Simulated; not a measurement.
**H2O2 (triplet): wB97M-V, B2PLYP over a scan of the distance O1–H3 along a hydrogen transfer, cc-pVDZ**

How well do these functionals follow the top wave-function level for H2O2 (triplet) over a scan of the distance O1–H3 along a hydrogen transfer?

The runs use an electronic-structure code, Gaussian basis; cc-pVDZ, all electrons in the functionals, frozen cores in the correlation of double hybrids and RPA.

To be run: wB97M-V, B2PLYP, at 0.892 Å; 0.960 Å; 1.041 Å; 1.123 Å; 1.204 Å; 1.286 Å; 1.368 Å; 1.449 Å; 1.531 Å.

9 further runs of the same task are left out: 8 that didn't finish, 1 set aside as unsound or not needed.

### 1 What is computed

The geometry derives from fragments relaxed apart (PBE0/def2-TZVP) and kept rigid, so it is no stationary point. A hydrogen atom is moved between rigid fragments.

4 atoms, charge 0, spin multiplicity 3.

Atoms are counted from 1 here; the program's logs count them from 0.

Bond lengths: O1–H2 0.960 Å, O1–H3 0.960 Å. Angles: H2–O1–H3 105.1°.

No dispersion term is added; wB97M-V holds VV10 nonlocal correlation.

The geometry shown and the zero of energy belong to the point 0.960 Å. The yardstick, UCCSDT(Q), and other wave-function levels (R restricted, U unrestricted, valence and pair active spaces) come from earlier runs.

### 2 wB97M-V, 0.892 Å

Input file in.yaml:

```yaml
crystal:
  periodic: [false, false, false]
  atoms:
    - {symbol: O, position_ang: [-1.204841, -0.027457, 0.000000]}
    - {symbol: H, position_ang: [-1.454151, 0.899119, 0.000000]}
    - {symbol: H, position_ang: [-0.312841, -0.027457, 0.000000]}
    - {symbol: O, position_ang: [1.316159, -0.027457, 0.000000]}
basis:
  gaussian: {orbitals: cc-pVDZ}
magnetization: {spin_polarized: true, initial_magnetization: 2}
hamiltonian: {xc: {name: wB97M-V}}
output: {forces: true, orbitals: {seedname: orbitals}}
```

The run is started by

```bash
$ dft run in.yaml --threads 1 --pin off --events-out ev --progress --plain --max-ram 2393MiB
```

Standard output, shortened:

```text
Functional definition: wB97M-V
  name "wB97M-V"
  cite "Mardirossian & Head-Gordon, J. Chem. Phys. 144, 214110 (2016) doi:10.1063/1.4952647"
  cite "Becke, J. Chem. Phys. 107, 8554 (1997) doi:10.1063/1.475007"
  cite "Vydrov & Van Voorhis, J. Chem. Phys. 133, 244103 (2010) doi:10.1063/1.3521275"
  # Of w^i u^j: cxij and so on, Table III.
[...]
  gx(w, u) = 1 - cx + cx01*u + cx10*w
  gss(w, u) = css00 + css04*u^4 + css10*w + css20*w^2 + css43*w^4*u^3
  gos(w, u) = cos00 + cos10*w + (cos20 + cos21*u)*w^2 + (cos60 + cos61*u)*w^6
[...]
      + integral(e_c_pw_mod_opposite_spin*gos(b97_w_opposite, b97_u_opposite)) + vv10(b, c)
343 factors; integrals over basis functions are off by at most 1.5e-3 eV
90 factors; integrals over basis functions are off by at most 7.5e-5 eV
[...]
mean field -4120.58194509 eV, -151.4285934513 hartree, gradient 2.1e-8 eV, S^2 2.003237; 3 other end points of the search recorded, 0 dependent functions left out
[...]
reference -4120.58196322 eV, -151.4285941176 hartree; 10, 8 occupied and 28, 30 virtual orbitals, 343 factors
Total energy: -4120.58196322 eV, -151.4285941176 hartree
Atom 0 at    -1.204841    -0.027457     0.000000 Å, force    -5.439990    -0.164954    -0.000000 eV/Å
Atom 1 at    -1.454151     0.899119     0.000000 Å, force    -0.120052     0.242965     0.000000 eV/Å
Atom 2 at    -0.312841    -0.027457     0.000000 Å, force     4.261743    -0.089627     0.000000 eV/Å
Atom 3 at     1.316159    -0.027457     0.000000 Å, force     1.298299     0.011616    -0.000000 eV/Å
Dipole moment:     0.338951     0.304553    -0.000000 e Å
```

Run time: 13 s. Hardware: 1 thread of AMD EPYC 7R43, shared host.

From the report: ⟨S²⟩ of the determinant 2.003 (pure triplet: 2.00).

### 3 wB97M-V, 0.960 Å

Input file in.yaml:

```yaml
crystal:
  periodic: [false, false, false]
  atoms:
    - {symbol: O, position_ang: [-1.206842, -0.027457, 0.000000]}
    - {symbol: H, position_ang: [-1.456152, 0.899119, 0.000000]}
    - {symbol: H, position_ang: [-0.247313, -0.027457, 0.000000]}
    - {symbol: O, position_ang: [1.314158, -0.027457, 0.000000]}
basis:
  gaussian: {orbitals: cc-pVDZ}
magnetization: {spin_polarized: true, initial_magnetization: 2}
hamiltonian: {xc: {name: wB97M-V}}
output: {forces: true, orbitals: {seedname: orbitals}}
```

The command is unchanged.

Standard output, shortened:

```text
Functional definition: wB97M-V
  name "wB97M-V"
  cite "Mardirossian & Head-Gordon, J. Chem. Phys. 144, 214110 (2016) doi:10.1063/1.4952647"
  cite "Becke, J. Chem. Phys. 107, 8554 (1997) doi:10.1063/1.475007"
  cite "Vydrov & Van Voorhis, J. Chem. Phys. 133, 244103 (2010) doi:10.1063/1.3521275"
  # Of w^i u^j: cxij and so on, Table III.
[...]
  gx(w, u) = 1 - cx + cx01*u + cx10*w
  gss(w, u) = css00 + css04*u^4 + css10*w + css20*w^2 + css43*w^4*u^3
  gos(w, u) = cos00 + cos10*w + (cos20 + cos21*u)*w^2 + (cos60 + cos61*u)*w^6
[...]
      + integral(e_c_pw_mod_opposite_spin*gos(b97_w_opposite, b97_u_opposite)) + vv10(b, c)
343 factors; integrals over basis functions are off by at most 1.4e-3 eV
90 factors; integrals over basis functions are off by at most 7.4e-5 eV
[...]
mean field -4120.71221113 eV, -151.4333806400 hartree, gradient 1.2e-7 eV, S^2 2.003364; 4 other end points of the search recorded, 0 dependent functions left out
[...]
reference -4120.71222913 eV, -151.4333813013 hartree; 10, 8 occupied and 28, 30 virtual orbitals, 343 factors
Total energy: -4120.71222913 eV, -151.4333813013 hartree
Atom 0 at    -1.206842    -0.027457     0.000000 Å, force    -0.933091    -0.177128     0.000000 eV/Å
Atom 1 at    -1.456152     0.899119     0.000000 Å, force    -0.075108     0.350225    -0.000000 eV/Å
Atom 2 at    -0.247313    -0.027457     0.000000 Å, force     0.001332    -0.290815     0.000000 eV/Å
Atom 3 at     1.314158    -0.027457     0.000000 Å, force     1.006867     0.117718     0.000000 eV/Å
Dipole moment:     0.272050     0.299345    -0.000000 e Å
```

It took 15 s on 1 thread of AMD EPYC 7R43, shared host.

From the report: ⟨S²⟩ of the determinant 2.003 (pure triplet: 2.00).

### 4 wB97M-V, 1.041 Å

Input file in.yaml:

```yaml
crystal:
  periodic: [false, false, false]
  atoms:
    - {symbol: O, position_ang: [-1.209256, -0.027457, 0.000000]}
    - {symbol: H, position_ang: [-1.458566, 0.899119, 0.000000]}
    - {symbol: H, position_ang: [-0.168256, -0.027457, 0.000000]}
    - {symbol: O, position_ang: [1.311744, -0.027457, 0.000000]}
basis:
  gaussian: {orbitals: cc-pVDZ}
magnetization: {spin_polarized: true, initial_magnetization: 2}
hamiltonian: {xc: {name: wB97M-V}}
output: {forces: true, orbitals: {seedname: orbitals}}
```

Launched as before.

Standard output, shortened:

```text
Functional definition: wB97M-V
  name "wB97M-V"
  cite "Mardirossian & Head-Gordon, J. Chem. Phys. 144, 214110 (2016) doi:10.1063/1.4952647"
  cite "Becke, J. Chem. Phys. 107, 8554 (1997) doi:10.1063/1.475007"
  cite "Vydrov & Van Voorhis, J. Chem. Phys. 133, 244103 (2010) doi:10.1063/1.3521275"
  # Of w^i u^j: cxij and so on, Table III.
[...]
  gx(w, u) = 1 - cx + cx01*u + cx10*w
  gss(w, u) = css00 + css04*u^4 + css10*w + css20*w^2 + css43*w^4*u^3
  gos(w, u) = cos00 + cos10*w + (cos20 + cos21*u)*w^2 + (cos60 + cos61*u)*w^6
[...]
      + integral(e_c_pw_mod_opposite_spin*gos(b97_w_opposite, b97_u_opposite)) + vv10(b, c)
343 factors; integrals over basis functions are off by at most 1.4e-3 eV
90 factors; integrals over basis functions are off by at most 7.4e-5 eV
[...]
mean field -4120.58567072 eV, -151.4287303658 hartree, gradient 3.1e-6 eV, S^2 2.005554; 3 other end points of the search recorded, 0 dependent functions left out
[...]
reference -4120.58568879 eV, -151.4287310297 hartree; 10, 8 occupied and 28, 30 virtual orbitals, 343 factors
Total energy: -4120.58568879 eV, -151.4287310297 hartree
Atom 0 at    -1.209256    -0.027457     0.000000 Å, force     2.000460    -0.434075     0.000000 eV/Å
Atom 1 at    -1.458566     0.899119     0.000000 Å, force     0.044373     0.487688    -0.000000 eV/Å
Atom 2 at    -0.168256    -0.027457     0.000000 Å, force    -2.730508    -0.201257     0.000000 eV/Å
Atom 3 at     1.311744    -0.027457     0.000000 Å, force     0.685675     0.147643    -0.000000 eV/Å
Dipole moment:     0.196447     0.303790    -0.000000 e Å
```

Run time: 9.5 s. Hardware: 1 thread of AMD EPYC 7R43, shared host.

From the report: ⟨S²⟩ of the determinant 2.006 (pure triplet: 2.00).

From 0.960 Å: +0.127 eV.

### 5 wB97M-V, 1.123 Å

Input file in.yaml:

```yaml
crystal:
  periodic: [false, false, false]
  atoms:
    - {symbol: O, position_ang: [-1.211686, -0.027457, 0.000000]}
    - {symbol: H, position_ang: [-1.460996, 0.899119, 0.000000]}
    - {symbol: H, position_ang: [-0.088686, -0.027457, 0.000000]}
    - {symbol: O, position_ang: [1.309314, -0.027457, 0.000000]}
basis:
  gaussian: {orbitals: cc-pVDZ}
magnetization: {spin_polarized: true, initial_magnetization: 2}
hamiltonian: {xc: {name: wB97M-V}}
output: {orbitals: {seedname: orbitals}}
```

Launched as before.

Standard output, shortened:

```text
Functional definition: wB97M-V
  name "wB97M-V"
  cite "Mardirossian & Head-Gordon, J. Chem. Phys. 144, 214110 (2016) doi:10.1063/1.4952647"
  cite "Becke, J. Chem. Phys. 107, 8554 (1997) doi:10.1063/1.475007"
  cite "Vydrov & Van Voorhis, J. Chem. Phys. 133, 244103 (2010) doi:10.1063/1.3521275"
  # Of w^i u^j: cxij and so on, Table III.
[...]
  gx(w, u) = 1 - cx + cx01*u + cx10*w
  gss(w, u) = css00 + css04*u^4 + css10*w + css20*w^2 + css43*w^4*u^3
  gos(w, u) = cos00 + cos10*w + (cos20 + cos21*u)*w^2 + (cos60 + cos61*u)*w^6
[...]
      + integral(e_c_pw_mod_opposite_spin*gos(b97_w_opposite, b97_u_opposite)) + vv10(b, c)
343 factors; integrals over basis functions are off by at most 1.4e-3 eV
90 factors; integrals over basis functions are off by at most 7.3e-5 eV
[...]
mean field -4120.32086541 eV, -151.4189989502 hartree, gradient 3.9e-6 eV, S^2 2.010306; 4 other end points of the search recorded, 0 dependent functions left out
reference -4120.32088358 eV, -151.4189996178 hartree; 10, 8 occupied and 28, 30 virtual orbitals, 343 factors
Total energy: -4120.32088358 eV, -151.4189996178 hartree
```

It took 8 s on 1 thread of AMD EPYC 7R43, shared host.

From the report: ⟨S²⟩ of the determinant 2.010 (pure triplet: 2.00).

From 0.960 Å: +0.391 eV.

### 6 wB97M-V, 1.204 Å

Input file in.yaml:

```yaml
crystal:
  periodic: [false, false, false]
  atoms:
    - {symbol: O, position_ang: [-1.214086, -0.027457, 0.000000]}
    - {symbol: H, position_ang: [-1.463396, 0.899119, 0.000000]}
    - {symbol: H, position_ang: [-0.010086, -0.027457, 0.000000]}
    - {symbol: O, position_ang: [1.306914, -0.027457, 0.000000]}
basis:
  gaussian: {orbitals: cc-pVDZ}
magnetization: {spin_polarized: true, initial_magnetization: 2}
hamiltonian: {xc: {name: wB97M-V}}
output: {orbitals: {seedname: orbitals}}
```

Launched as before.

Standard output, shortened:

```text
Functional definition: wB97M-V
  name "wB97M-V"
  cite "Mardirossian & Head-Gordon, J. Chem. Phys. 144, 214110 (2016) doi:10.1063/1.4952647"
  cite "Becke, J. Chem. Phys. 107, 8554 (1997) doi:10.1063/1.475007"
  cite "Vydrov & Van Voorhis, J. Chem. Phys. 133, 244103 (2010) doi:10.1063/1.3521275"
  # Of w^i u^j: cxij and so on, Table III.
[...]
  gx(w, u) = 1 - cx + cx01*u + cx10*w
  gss(w, u) = css00 + css04*u^4 + css10*w + css20*w^2 + css43*w^4*u^3
  gos(w, u) = cos00 + cos10*w + (cos20 + cos21*u)*w^2 + (cos60 + cos61*u)*w^6
[...]
      + integral(e_c_pw_mod_opposite_spin*gos(b97_w_opposite, b97_u_opposite)) + vv10(b, c)
345 factors; integrals over basis functions are off by at most 1.4e-3 eV
90 factors; integrals over basis functions are off by at most 7.3e-5 eV
[...]
mean field -4120.07449616 eV, -151.4099450470 hartree, gradient 2.9e-6 eV, S^2 2.016727; 4 other end points of the search recorded, 0 dependent functions left out
reference -4120.07451434 eV, -151.4099457152 hartree; 10, 8 occupied and 28, 30 virtual orbitals, 345 factors
Total energy: -4120.07451434 eV, -151.4099457152 hartree
```

Run time: 8.5 s. Hardware: 1 thread of AMD EPYC 7R43, shared host.

From the report: ⟨S²⟩ of the determinant 2.017 (pure triplet: 2.00).

From 0.960 Å: +0.638 eV.

### 7 wB97M-V, 1.286 Å

Input file in.yaml:

```yaml
crystal:
  periodic: [false, false, false]
  atoms:
    - {symbol: O, position_ang: [-1.216516, -0.027457, 0.000000]}
    - {symbol: H, position_ang: [-1.465826, 0.899119, 0.000000]}
    - {symbol: H, position_ang: [0.069484, -0.027457, 0.000000]}
    - {symbol: O, position_ang: [1.304484, -0.027457, 0.000000]}
basis:
  gaussian: {orbitals: cc-pVDZ}
magnetization: {spin_polarized: true, initial_magnetization: 2}
hamiltonian: {xc: {name: wB97M-V}}
output: {orbitals: {seedname: orbitals}}
```

Same command.

Standard output, shortened:

```text
Functional definition: wB97M-V
  name "wB97M-V"
  cite "Mardirossian & Head-Gordon, J. Chem. Phys. 144, 214110 (2016) doi:10.1063/1.4952647"
  cite "Becke, J. Chem. Phys. 107, 8554 (1997) doi:10.1063/1.475007"
  cite "Vydrov & Van Voorhis, J. Chem. Phys. 133, 244103 (2010) doi:10.1063/1.3521275"
  # Of w^i u^j: cxij and so on, Table III.
[...]
  gx(w, u) = 1 - cx + cx01*u + cx10*w
  gss(w, u) = css00 + css04*u^4 + css10*w + css20*w^2 + css43*w^4*u^3
  gos(w, u) = cos00 + cos10*w + (cos20 + cos21*u)*w^2 + (cos60 + cos61*u)*w^6
[...]
      + integral(e_c_pw_mod_opposite_spin*gos(b97_w_opposite, b97_u_opposite)) + vv10(b, c)
344 factors; integrals over basis functions are off by at most 1.6e-3 eV
90 factors; integrals over basis functions are off by at most 7.3e-5 eV
[...]
mean field -4119.95278944 eV, -151.4054724075 hartree, gradient 1.3e-6 eV, S^2 2.019623; 6 other end points of the search recorded, 0 dependent functions left out
reference -4119.95280753 eV, -151.4054730726 hartree; 10, 8 occupied and 28, 30 virtual orbitals, 344 factors
Total energy: -4119.95280753 eV, -151.4054730726 hartree
```

Wall time 12 s (1 thread of AMD EPYC 7R43, shared host).

From the report: ⟨S²⟩ of the determinant 2.020 (pure triplet: 2.00).

From 0.960 Å: +0.759 eV.

### 8 wB97M-V, 1.368 Å

Input file in.yaml:

```yaml
crystal:
  periodic: [false, false, false]
  atoms:
    - {symbol: O, position_ang: [-1.218946, -0.027457, 0.000000]}
    - {symbol: H, position_ang: [-1.468256, 0.899119, 0.000000]}
    - {symbol: H, position_ang: [0.149054, -0.027457, 0.000000]}
    - {symbol: O, position_ang: [1.302054, -0.027457, 0.000000]}
basis:
  gaussian: {orbitals: cc-pVDZ}
magnetization: {spin_polarized: true, initial_magnetization: 2}
hamiltonian: {xc: {name: wB97M-V}}
output: {orbitals: {seedname: orbitals}}
```

Launched as before.

Standard output, shortened:

```text
Functional definition: wB97M-V
  name "wB97M-V"
  cite "Mardirossian & Head-Gordon, J. Chem. Phys. 144, 214110 (2016) doi:10.1063/1.4952647"
  cite "Becke, J. Chem. Phys. 107, 8554 (1997) doi:10.1063/1.475007"
  cite "Vydrov & Van Voorhis, J. Chem. Phys. 133, 244103 (2010) doi:10.1063/1.3521275"
  # Of w^i u^j: cxij and so on, Table III.
[...]
  gx(w, u) = 1 - cx + cx01*u + cx10*w
  gss(w, u) = css00 + css04*u^4 + css10*w + css20*w^2 + css43*w^4*u^3
  gos(w, u) = cos00 + cos10*w + (cos20 + cos21*u)*w^2 + (cos60 + cos61*u)*w^6
[...]
      + integral(e_c_pw_mod_opposite_spin*gos(b97_w_opposite, b97_u_opposite)) + vv10(b, c)
343 factors; integrals over basis functions are off by at most 1.5e-3 eV
90 factors; integrals over basis functions are off by at most 7.2e-5 eV
[...]
mean field -4119.98911380 eV, -151.4068073032 hartree, gradient 2.3e-6 eV, S^2 2.015736; 5 other end points of the search recorded, 0 dependent functions left out
reference -4119.98913173 eV, -151.4068079622 hartree; 10, 8 occupied and 28, 30 virtual orbitals, 343 factors
Total energy: -4119.98913173 eV, -151.4068079622 hartree
```

Run time: 13 s. Hardware: 1 thread of AMD EPYC 7R43, shared host.

From the report: ⟨S²⟩ of the determinant 2.016 (pure triplet: 2.00).

From 0.960 Å: +0.723 eV.

### 9 wB97M-V, 1.449 Å

Input file in.yaml:

```yaml
crystal:
  periodic: [false, false, false]
  atoms:
    - {symbol: O, position_ang: [-1.221346, -0.027457, 0.000000]}
    - {symbol: H, position_ang: [-1.470656, 0.899119, 0.000000]}
    - {symbol: H, position_ang: [0.227654, -0.027457, 0.000000]}
    - {symbol: O, position_ang: [1.299654, -0.027457, 0.000000]}
basis:
  gaussian: {orbitals: cc-pVDZ}
magnetization: {spin_polarized: true, initial_magnetization: 2}
hamiltonian: {xc: {name: wB97M-V}}
output: {forces: true, orbitals: {seedname: orbitals}}
```

Launched as before.

Standard output, shortened:

```text
Functional definition: wB97M-V
  name "wB97M-V"
  cite "Mardirossian & Head-Gordon, J. Chem. Phys. 144, 214110 (2016) doi:10.1063/1.4952647"
  cite "Becke, J. Chem. Phys. 107, 8554 (1997) doi:10.1063/1.475007"
  cite "Vydrov & Van Voorhis, J. Chem. Phys. 133, 244103 (2010) doi:10.1063/1.3521275"
  # Of w^i u^j: cxij and so on, Table III.
[...]
  gx(w, u) = 1 - cx + cx01*u + cx10*w
  gss(w, u) = css00 + css04*u^4 + css10*w + css20*w^2 + css43*w^4*u^3
  gos(w, u) = cos00 + cos10*w + (cos20 + cos21*u)*w^2 + (cos60 + cos61*u)*w^6
[...]
      + integral(e_c_pw_mod_opposite_spin*gos(b97_w_opposite, b97_u_opposite)) + vv10(b, c)
343 factors; integrals over basis functions are off by at most 1.5e-3 eV
90 factors; integrals over basis functions are off by at most 7.2e-5 eV
[...]
mean field -4120.10820814 eV, -151.4111839395 hartree, gradient 5.8e-8 eV, S^2 2.010159; 5 other end points of the search recorded, 0 dependent functions left out
[...]
reference -4120.10822587 eV, -151.4111845909 hartree; 10, 8 occupied and 28, 30 virtual orbitals, 343 factors
Total energy: -4120.10822587 eV, -151.4111845909 hartree
Atom 0 at    -1.221346    -0.027457     0.000000 Å, force     0.402156    -0.843475     0.000000 eV/Å
Atom 1 at    -1.470656     0.899119     0.000000 Å, force    -0.287239     1.014386    -0.000000 eV/Å
Atom 2 at     0.227654    -0.027457     0.000000 Å, force     1.457395    -0.389567     0.000000 eV/Å
Atom 3 at     1.299654    -0.027457     0.000000 Å, force    -1.572312     0.218655    -0.000000 eV/Å
Dipole moment:    -0.390294     0.328701     0.000000 e Å
```

It took 16 s on 1 thread of AMD EPYC 7R43, shared host.

From the report: ⟨S²⟩ of the determinant 2.010 (pure triplet: 2.00).

From 0.960 Å: +0.604 eV.

### 10 wB97M-V, 1.531 Å

Input file in.yaml:

```yaml
crystal:
  periodic: [false, false, false]
  atoms:
    - {symbol: O, position_ang: [-1.223776, -0.027457, 0.000000]}
    - {symbol: H, position_ang: [-1.473086, 0.899119, 0.000000]}
    - {symbol: H, position_ang: [0.307224, -0.027457, 0.000000]}
    - {symbol: O, position_ang: [1.297224, -0.027457, 0.000000]}
basis:
  gaussian: {orbitals: cc-pVDZ}
magnetization: {spin_polarized: true, initial_magnetization: 2}
hamiltonian: {xc: {name: wB97M-V}}
output: {orbitals: {seedname: orbitals}}
```

The command is unchanged.

Standard output, shortened:

```text
Functional definition: wB97M-V
  name "wB97M-V"
  cite "Mardirossian & Head-Gordon, J. Chem. Phys. 144, 214110 (2016) doi:10.1063/1.4952647"
  cite "Becke, J. Chem. Phys. 107, 8554 (1997) doi:10.1063/1.475007"
  cite "Vydrov & Van Voorhis, J. Chem. Phys. 133, 244103 (2010) doi:10.1063/1.3521275"
  # Of w^i u^j: cxij and so on, Table III.
[...]
  gx(w, u) = 1 - cx + cx01*u + cx10*w
  gss(w, u) = css00 + css04*u^4 + css10*w + css20*w^2 + css43*w^4*u^3
  gos(w, u) = cos00 + cos10*w + (cos20 + cos21*u)*w^2 + (cos60 + cos61*u)*w^6
[...]
      + integral(e_c_pw_mod_opposite_spin*gos(b97_w_opposite, b97_u_opposite)) + vv10(b, c)
343 factors; integrals over basis functions are off by at most 1.5e-3 eV
90 factors; integrals over basis functions are off by at most 7.2e-5 eV
[...]
mean field -4120.17247654 eV, -151.4135457596 hartree, gradient 5.8e-6 eV, S^2 2.006478; 3 other end points of the search recorded, 0 dependent functions left out
reference -4120.17249407 eV, -151.4135464039 hartree; 10, 8 occupied and 28, 30 virtual orbitals, 343 factors
Total energy: -4120.17249407 eV, -151.4135464039 hartree
```

It took 17 s on 1 thread of AMD EPYC 7R43, shared host.

From the report: ⟨S²⟩ of the determinant 2.006 (pure triplet: 2.00).

From 0.960 Å: +0.540 eV.

### 11 B2PLYP, 0.892 Å

Input file in.yaml:

```yaml
crystal:
  periodic: [false, false, false]
  atoms:
    - {symbol: O, position_ang: [-1.204841, -0.027457, 0.000000]}
    - {symbol: H, position_ang: [-1.454151, 0.899119, 0.000000]}
    - {symbol: H, position_ang: [-0.312841, -0.027457, 0.000000]}
    - {symbol: O, position_ang: [1.316159, -0.027457, 0.000000]}
basis:
  gaussian: {orbitals: cc-pVDZ}
magnetization: {spin_polarized: true, initial_magnetization: 2}
hamiltonian: {xc: {name: B2PLYP}}
correlation: {electrons: outside_noble_gas}
```

The command is unchanged.

Standard output, shortened:

```text
Functional definition: B2PLYP
  name "B2PLYP"
  cite "Grimme, J. Chem. Phys. 124, 034108 (2006) doi:10.1063/1.2148954"
  cite "Becke, Phys. Rev. A 38, 3098 (1988) doi:10.1103/PhysRevA.38.3098"
  cite "Lee, Yang & Parr, Phys. Rev. B 37, 785 (1988) doi:10.1103/PhysRevB.37.785"
[...]
343 factors; integrals over basis functions are off by at most 1.5e-3 eV
[...]
mean field -4115.96405034 eV, -151.2588889495 hartree, gradient 3.9e-6 eV, S^2 2.003849; 4 other end points of the search recorded, 0 dependent functions left out
2 core orbitals not correlated: weight in the atoms' cores, before any rotation towards them, 1.000 or more for the frozen orbitals, at most 0.000 for the correlated occupied ones
reference -4115.96412996 eV, -151.2588918752 hartree; 8, 6 occupied and 28, 30 virtual orbitals, 343 factors
second order -9.78254769 eV of doubles, -0.00000000 eV of singles
Total energy: -4118.60541783 eV, -151.3559574143 hartree
```

Run time: 2.5 s. Hardware: 1 thread of AMD EPYC 7R43, shared host.

From the report: ⟨S²⟩ of the determinant 2.004 (pure triplet: 2.00).

(Part 1 of 2 ends here.)
